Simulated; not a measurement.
In plane-wave PAW r²SCAN, SnSe in the orthorhombic phase (Pnma; Sn on 4c, Se on 4c) relaxes to a = 8.682 Å, b = 4.077 Å, c = 6.406 Å. Sn has 3 nearest neighbours from 2.76 Å (trigonal pyramidal); Se has 3 nearest neighbours from 2.76 Å (trigonal pyramidal). Against the elements it lies at -434 meV/atom, with no fitted shifts.

The Kohn–Sham gap is 0.94 eV (indirect). The screened hybrid HSE06 puts the gap at 1.11 eV. Gap from r²SCAN with spin–orbit coupling: 0.90 eV. Electrons at the band edge weigh 0.27, 0.27, 0.66 mₑ (principal values). The hole mass is 0.54, 0.54, 0.89 mₑ (principal values).

An equation-of-state fit gives a bulk modulus of 20.6 GPa. The elastic constants imply a Debye temperature near 171 K. Without the LO–TO term the highest mode at Γ lies at 185 cm⁻¹. Bader charges are Sn +0.87, Se -0.87 e.

Measured, for comparison: gap (eV) 0.91 [compiled measured gap; temperature not stated; as given in Manish Kothakonda, Aaron D. Kaplan, Eric B. Isaacs et al., ACS Materials Au (2022), arXiv:2208.02841] against 0.94 (0.90 with spin–orbit coupling); HSE06 1.11. The calculation is for a static lattice.

The r²SCAN relaxation kept the symmetry of its start. The volume moved by 45 % from the start of the relaxation. The references are the lowest solids computed at this level, not always the standard phases. Spin–orbit coupling is left out wherever it is not named.

Potentials: the later of the program's two PAW sets.
